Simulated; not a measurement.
Corundum (α-Al2O3), treated with PBE (PAW).

Numerical settings: plane-wave cutoff 520 eV, 6×6×6 k mesh, scalar-relativistic PAW data made under PBE.

Cell (measured lattice):

Space group R-3c, hexagonal axes (No. 167); a = 4.757 Å, b = 4.757 Å, c = 12.988 Å, α = 90.00°, β = 90.00°, γ = 120.00°

```csv
atom,site,symmetry,x,y,z
Al,12c,3.,0.0000,0.0000,0.1480
O,18e,.2,0.3065,0.3065,0.7500
```
(The calculation used a cell of 10 atoms; values per cell refer to that cell.)

Question: Estimate the elastic constant C33, elastic constant C13, elastic constant C12, Poisson ratio, polycrystal shear modulus (Hill average), elastic constant C11, elastic constant C44 and elastic constant C66 that the calculation returns.

Answer: 
elastic constant C33: 490 GPa
elastic constant C13: 133 GPa
elastic constant C12: 172 GPa
Poisson ratio: 0.248
polycrystal shear modulus (Hill average): 158 GPa
elastic constant C11: 492 GPa
elastic constant C44: 147 GPa
elastic constant C66: 160 GPa

Measured, for comparison: elastic constant C33 501 GPa, elastic constant C12 163 GPa, elastic constant C44 147 GPa (temperature not stated, not corrected to a static lattice; as tabulated in Oses et al. (2018), arXiv:1811.08464); elastic constant C13 116 GPa (temperature not stated, not corrected to a static lattice, our sources range from 112 to 116; as tabulated in Oses et al. (2018), arXiv:1811.08464); elastic constant C11 497 GPa (temperature not stated, not corrected to a static lattice; as tabulated in Liu et al. (2023), arXiv:2002.00005). Computed (rounded) less measured: elastic constant C33 -2 %, elastic constant C13 +15 % (+15 % to +19 % over the range), elastic constant C12 +6 %, elastic constant C11 -1 %, elastic constant C44 0.0 %.

Note: the cell is held at the measured one, not PBE's own, and is under about 8 GPa of compression at this level. This stiffens the crystal, so the differences from measurement aren't those PBE would show at its own relaxed cell.

Elastic constants are with the ions relaxed.
